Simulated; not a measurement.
In PBE in a plane-wave PAW code, Au in the fcc (Cu type) structure (Fm-3m) relaxes to a = 4.157 Å. Au has 12 nearest neighbours from 2.94 Å (cuboctahedral).

Electronic character: metallic (no gap).

Measured, for comparison: a (Å) 4.062 [static lattice; 0 K; as given in Daniel Mejia-Rodriguez, S. B. Trickey, Physical review. B. (2018), arXiv:1807.09216] against 4.157. The calculation is for a static lattice.

Symmetry was held in the PBE relaxation. Scalar-relativistic: spin–orbit coupling is off unless named, which matters more the heavier the elements.

Potentials: the earlier of the program's two PAW sets.
